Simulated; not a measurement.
# C2H4FNO: a spread of methods and bases

Aim: run C2H4FNO under a spread of inputs, and see what each costs and gives.

Computed with an electronic-structure code, Gaussian basis. Level: the settings change from run to run.

### 1 The geometry

An earlier PBE0-D4 in a triple-zeta def2 set relaxation fixed the geometry.

SMILES `O/C=N/CF`, 9 atoms, charge 0, spin multiplicity 1.

Atoms are counted from 1 here; the program's logs count them from 0.

Bond lengths: O1–C2 1.336 Å, O1–H6 0.967 Å, C2–N3 1.256 Å, C2–H7 1.088 Å, N3–C4 1.410 Å, C4–F5 1.390 Å, C4–H8 1.094 Å, C4–H9 1.094 Å. Angles: C2–O1–H6 107.1°, O1–C2–N3 122.1°, O1–C2–H7 111.8°, N3–C2–H7 126.1°, C2–N3–C4 120.9°, N3–C4–F5 114.3°, N3–C4–H8 109.6°, N3–C4–H9 109.6°, F5–C4–H8 106.9°, F5–C4–H9 106.9°, H8–C4–H9 109.4°.

### 2 wB97X-V/x2c-TZVPPall

Set apart from the defaults: a point charge of 0.50 e beside it.

Contents of in.yaml:

```yaml
crystal:
  periodic: [false, false, false]
  atoms:
    - {symbol: O, position_ang: [-1.988649, 0.026030, 1.052273]}
    - {symbol: C, position_ang: [-0.702588, -0.101351, 0.713032]}
    - {symbol: N, position_ang: [-0.284359, 0.185743, -0.436152]}
    - {symbol: C, position_ang: [1.079004, 0.042107, -0.767926]}
    - {symbol: F, position_ang: [1.873296, -0.430974, 0.269837]}
    - {symbol: H, position_ang: [-2.457344, 0.357828, 0.273709]}
    - {symbol: H, position_ang: [-0.100553, -0.472785, 1.540115]}
    - {symbol: H, position_ang: [1.181868, -0.665607, -1.596427]}
    - {symbol: H, position_ang: [1.487923, 1.012708, -1.065559]}
basis:
  gaussian: {orbitals: x2c-TZVPPall, point_charges: [{charge: 0.50, position_ang: [6.710, -0.779, -0.333]}]}
hamiltonian: {xc: {name: wB97X-V}}
```

Run with:

```console
$ dft run in.yaml --threads 2 --pin off --events-out ev --progress --plain --max-ram 4352MiB
```

The program printed:

```text
Functional definition: wB97X-V
  name "wB97X-V"
  cite "Mardirossian & Head-Gordon, Phys. Chem. Chem. Phys. 16, 9904 (2014) doi:10.1039/C3CP54374A"
  cite "Becke, J. Chem. Phys. 107, 8554 (1997) doi:10.1063/1.475007"
  cite "Vydrov & Van Voorhis, J. Chem. Phys. 133, 244103 (2010) doi:10.1063/1.3521275"
  parameter omega = 0.3/bohr
  parameter cx = 0.167
  parameter cx1 = 0.603
  parameter cx2 = 1.194
  parameter css0 = 0.556
  parameter css1 = -0.257
  parameter cos0 = 1.219
  parameter cos1 = -1.850
  parameter b = 6.0
  parameter c = 0.01
  exchange = spin_sum(e_x_unif_sr(omega)*poly(b97_u_x, 1 - cx, cx1, cx2)) + cx*exact_x_sr(omega) + exact_x_lr(omega)
  correlation = spin_sum(e_c_pw_same_spin*poly(b97_u_same, css0, css1))
      + integral(e_c_pw_opposite_spin*poly(b97_u_opposite, cos0, cos1)) + vv10(b, c)
1058 factors; their error is unknown
246 factors; integrals over basis functions are off by at most 7.7e-6 eV
mean field evaluation 1: about -8395.0845 eV, gradient 4.8e1 eV
mean field evaluation 2: about -8396.0518 eV, gradient 4.4e1 eV
mean field evaluation 4: about -8399.0377 eV, gradient 1.7e0 eV
mean field evaluation 8: about -8399.0526 eV, gradient 4.3e-2 eV
mean field evaluation 16: about -8399.0533 eV, gradient 1.5e-4 eV
mean field -8399.05326809 eV, -308.6595145194 hartree, gradient 2.4e-5 eV, S^2 0.000000; 0 other end points of the search recorded, 0 dependent functions left out
reference -8399.05326646 eV, -308.6595144597 hartree; 20, 20 occupied and 191, 191 virtual orbitals, 1058 factors
Total energy: -8399.05326646 eV, -308.6595144597 hartree
Relativity: scalar
```

Wall time 9 s (2 threads of Arm Neoverse V1, shared host); peak memory 0.54 GiB.

### 3 PBE0/def2-TZVP

This run has multiplicity 3, high accuracy.

in.yaml, as its differences from that of step 2:

```diff
@@ -13,3 +13,5 @@
 basis:
-  gaussian: {orbitals: x2c-TZVPPall, point_charges: [{charge: 0.50, position_ang: [6.710, -0.779, -0.333]}]}
-hamiltonian: {xc: {name: wB97X-V}}
+  gaussian: {orbitals: def2-TZVP}
+magnetization: {spin_polarized: true, initial_magnetization: 2}
+hamiltonian: {xc: {name: PBE0}}
+accuracy: high
```

The command is unchanged.

The program printed, cut to the lines that bear on the results:

```text
Functional definition: PBE0
  name "PBE0"
  cite "Adamo & Barone, J. Chem. Phys. 110, 6158 (1999) doi:10.1063/1.478522"
  cite "Perdew, Burke & Ernzerhof, Phys. Rev. Lett. 77, 3865 (1996) doi:10.1103/PhysRevLett.77.3865"
  parent pbe
[...]
3271 factors; integrals over basis functions are off by at most 2.8e-8 eV
[...]
mean field -8382.18679106 eV, -308.0396829212 hartree, gradient 2.5e-8 eV, S^2 2.009268; 2 other end points of the search recorded, 0 dependent functions left out
reference -8382.18679362 eV, -308.0396830153 hartree; 21, 19 occupied and 158, 160 virtual orbitals, 3271 factors
Total energy: -8382.18679362 eV, -308.0396830153 hartree
```

It took 20 s on 2 threads of Arm Neoverse V1, shared host; peak memory 1 GiB.

⟨S²⟩ 2.009.

### 4 RPBE/def2-SVPD

This run has charge +1, multiplicity 2, atoms shaken by 0.03 Å, D4 dispersion, relativity set to none.

Contents of in.yaml:

```yaml
crystal:
  periodic: [false, false, false]
  atoms:
    - {symbol: O, position_ang: [-1.986787, -0.010959, 1.029949]}
    - {symbol: C, position_ang: [-0.726052, -0.119372, 0.748080]}
    - {symbol: N, position_ang: [-0.304992, 0.237636, -0.391511]}
    - {symbol: C, position_ang: [1.058996, 0.042484, -0.797129]}
    - {symbol: F, position_ang: [1.942267, -0.407493, 0.305599]}
    - {symbol: H, position_ang: [-2.490848, 0.406494, 0.309154]}
    - {symbol: H, position_ang: [-0.146663, -0.487516, 1.579944]}
    - {symbol: H, position_ang: [1.163761, -0.663451, -1.579377]}
    - {symbol: H, position_ang: [1.507891, 1.012676, -1.080929]}
basis:
  gaussian: {orbitals: def2-SVPD}
total_charge: 1
magnetization: {spin_polarized: true, initial_magnetization: 1}
hamiltonian: {xc: {name: RPBE}, dispersion: d4, pseudopotentials: {relativity: none}}
output: {forces: true}
```

The command is unchanged.

The program printed, cut to the lines that bear on the results:

```text
Functional definition: RPBE
  name "RPBE"
  cite "Hammer, Hansen & Nørskov, Phys. Rev. B 59, 7413 (1999) doi:10.1103/PhysRevB.59.7413"
  cite "Perdew, Burke & Ernzerhof, Phys. Rev. Lett. 77, 3865 (1996) doi:10.1103/PhysRevLett.77.3865"
[...]
1139 factors; their error is unknown
[...]
mean field -8376.64624922 eV, -307.8360717640 hartree, gradient 1.8e-5 eV, S^2 0.753548; 5 other end points of the search recorded, 0 dependent functions left out
[...]
reference -8376.64629668 eV, -307.8360735082 hartree; 20, 19 occupied and 118, 119 virtual orbitals, 1139 factors
Total energy: -8377.12625031 eV, -307.8537114788 hartree
Atom 0 at    -1.986787    -0.010959     1.029949 Å, force    -0.472569    -0.294938     0.785414 eV/Å
Atom 1 at    -0.726052    -0.119372     0.748080 Å, force    -1.129909    -0.540575     2.863190 eV/Å
Atom 2 at    -0.304992     0.237636    -0.391511 Å, force     2.844882     0.776189    -4.202020 eV/Å
Atom 3 at     1.058996     0.042484    -0.797129 Å, force    -0.277111     0.588128     4.326318 eV/Å
Atom 4 at     1.942267    -0.407493     0.305599 Å, force    -1.282386     0.427959    -1.669158 eV/Å
Atom 5 at    -2.490848     0.406494     0.309154 Å, force    -0.505152     0.264826    -0.696649 eV/Å
Atom 6 at    -0.146663    -0.487516     1.579944 Å, force     0.658927    -0.392766     0.694487 eV/Å
Atom 7 at     1.163761    -0.663451    -1.579377 Å, force     0.098244    -1.328220    -1.732651 eV/Å
Atom 8 at     1.507891     1.012676    -1.080929 Å, force     0.065075     0.499396    -0.368931 eV/Å
Dipole moment:    -0.465983     0.172316    -0.315014 e Å
```

Run time: 7 s. Hardware: 2 threads of Arm Neoverse V1, shared host; peak memory 0.32 GiB.

Largest force 5.133 eV/Å, ⟨S²⟩ 0.754.

### 5 BLYP/def2-mTZVP

Set apart from the defaults: charge +1, multiplicity 2, D4 dispersion.

Contents of in.yaml:

```yaml
crystal:
  periodic: [false, false, false]
  atoms:
    - {symbol: O, position_ang: [-1.988649, 0.026030, 1.052273]}
    - {symbol: C, position_ang: [-0.702588, -0.101351, 0.713032]}
    - {symbol: N, position_ang: [-0.284359, 0.185743, -0.436152]}
    - {symbol: C, position_ang: [1.079004, 0.042107, -0.767926]}
    - {symbol: F, position_ang: [1.873296, -0.430974, 0.269837]}
    - {symbol: H, position_ang: [-2.457344, 0.357828, 0.273709]}
    - {symbol: H, position_ang: [-0.100553, -0.472785, 1.540115]}
    - {symbol: H, position_ang: [1.181868, -0.665607, -1.596427]}
    - {symbol: H, position_ang: [1.487923, 1.012708, -1.065559]}
basis:
  gaussian: {orbitals: def2-mTZVP}
total_charge: 1
magnetization: {spin_polarized: true, initial_magnetization: 1}
hamiltonian: {xc: {name: BLYP}, dispersion: d4}
output: {forces: true}
```

The command is unchanged.

The program printed, cut to the lines that bear on the results:

```text
Functional definition: BLYP
  name "BLYP"
  cite "Becke, Phys. Rev. A 38, 3098 (1988) doi:10.1103/PhysRevA.38.3098"
  cite "Lee, Yang & Parr, Phys. Rev. B 37, 785 (1988) doi:10.1103/PhysRevB.37.785"
[...]
977 factors; their error is unknown
[...]
mean field -8384.04267011 eV, -308.1078852184 hartree, gradient 1.1e-5 eV, S^2 0.752950; 5 other end points of the search recorded, 0 dependent functions left out
[...]
reference -8384.04294892 eV, -308.1078954645 hartree; 20, 19 occupied and 92, 93 virtual orbitals, 977 factors
Total energy: -8384.30049004 eV, -308.1173599260 hartree
Atom 0 at    -1.988649     0.026030     1.052273 Å, force     1.363230    -0.334960     0.273742 eV/Å
Atom 1 at    -0.702588    -0.101351     0.713032 Å, force    -1.476184    -1.046652     4.160360 eV/Å
Atom 2 at    -0.284359     0.185743    -0.436152 Å, force     1.256382     1.002509    -3.894264 eV/Å
Atom 3 at     1.079004     0.042107    -0.767926 Å, force    -0.584603    -0.387329     1.561533 eV/Å
Atom 4 at     1.873296    -0.430974     0.269837 Å, force     0.251729    -0.019439    -0.083067 eV/Å
Atom 5 at    -2.457344     0.357828     0.273709 Å, force    -1.063445     0.506010    -0.986478 eV/Å
Atom 6 at    -0.100553    -0.472785     1.540115 Å, force     0.055913    -0.083718     0.231545 eV/Å
Atom 7 at     1.181868    -0.665607    -1.596427 Å, force     0.031043    -0.188709    -0.748792 eV/Å
Atom 8 at     1.487923     1.012708    -1.065559 Å, force     0.165937     0.552288    -0.514578 eV/Å
Dipole moment:    -0.342793     0.162334    -0.315321 e Å
```

Run time: 5.5 s. Hardware: 2 threads of Arm Neoverse V1, shared host.

Largest force 4.537 eV/Å, ⟨S²⟩ 0.753.

### 6 CAM-B3LYP/def2-mTZVPP

Set apart from the defaults: charge +1, multiplicity 2, coordinates scaled by 0.96, a point charge of 2.00 e beside it.

Contents of in.yaml:

```yaml
crystal:
  periodic: [false, false, false]
  atoms:
    - {symbol: O, position_ang: [-1.909103, 0.024989, 1.010182]}
    - {symbol: C, position_ang: [-0.674484, -0.097297, 0.684511]}
    - {symbol: N, position_ang: [-0.272984, 0.178314, -0.418706]}
    - {symbol: C, position_ang: [1.035844, 0.040423, -0.737209]}
    - {symbol: F, position_ang: [1.798364, -0.413735, 0.259043]}
    - {symbol: H, position_ang: [-2.359050, 0.343515, 0.262761]}
    - {symbol: H, position_ang: [-0.096531, -0.453873, 1.478511]}
    - {symbol: H, position_ang: [1.134594, -0.638983, -1.532570]}
    - {symbol: H, position_ang: [1.428406, 0.972200, -1.022937]}
basis:
  gaussian: {orbitals: def2-mTZVPP, point_charges: [{charge: 2.00, position_ang: [5.088, 0.599, -0.941]}]}
total_charge: 1
magnetization: {spin_polarized: true, initial_magnetization: 1}
hamiltonian: {xc: {name: CAM-B3LYP}}
output: {forces: true}
```

Same command.

The program printed, cut to the lines that bear on the results:

```text
Functional definition: CAM-B3LYP
  name "CAM-B3LYP"
  cite "Yanai, Tew & Handy, Chem. Phys. Lett. 393, 51 (2004) doi:10.1016/j.cplett.2004.06.011"
  cite "Iikura, Tsuneda, Yanai & Hirao, J. Chem. Phys. 115, 3540 (2001) doi:10.1063/1.1383587"
  cite "Becke, Phys. Rev. A 38, 3098 (1988) doi:10.1103/PhysRevA.38.3098"
  cite "Lee, Yang & Parr, Phys. Rev. B 37, 785 (1988) doi:10.1103/PhysRevB.37.785"
  cite "Vosko, Wilk & Nusair, Can. J. Phys. 58, 1200 (1980) doi:10.1139/p80-159"
[...]
  # Exact exchange under (alpha + beta erf(omega r))/r, Becke's under what is left of 1/r.
[...]
1057 factors; their error is unknown
318 factors; integrals over basis functions are off by at most 1.5e-5 eV
[...]
mean field -8376.98768755 eV, -307.8486193913 hartree, gradient 1.9e-5 eV, S^2 0.768092; 2 other end points of the search recorded, 0 dependent functions left out
[...]
Total energy: -8376.98777632 eV, -307.8486226536 hartree
Atom 0 at    -1.909103     0.024989     1.010182 Å, force     1.288389    -0.776651     1.683222 eV/Å
Atom 1 at    -0.674484    -0.097297     0.684511 Å, force    -3.070342    -1.874869     7.410597 eV/Å
Atom 2 at    -0.272984     0.178314    -0.418706 Å, force     1.015039     2.260382    -7.357517 eV/Å
Atom 3 at     1.035844     0.040423    -0.737209 Å, force    -0.378768    -0.102728    -0.014163 eV/Å
Atom 4 at     1.798364    -0.413735     0.259043 Å, force     1.924158    -0.733159     1.761374 eV/Å
Atom 5 at    -2.359050     0.343515     0.262761 Å, force    -2.492378     1.189538    -2.433062 eV/Å
Atom 6 at    -0.096531    -0.453873     1.478511 Å, force     0.973812    -0.622877     1.434664 eV/Å
Atom 7 at     1.134594    -0.638983    -1.532570 Å, force    -0.188200    -1.144281    -1.746928 eV/Å
Atom 8 at     1.428406     0.972200    -1.022937 Å, force     0.219207     1.826032    -0.798291 eV/Å
Dipole moment:    -1.037871     0.127296    -0.086204 e Å
```

It took 10 s on 2 threads of Arm Neoverse V1, shared host; peak memory 0.51 GiB.

Largest force 8.238 eV/Å, ⟨S²⟩ 0.768.

(Continued in part 2 of 2.)
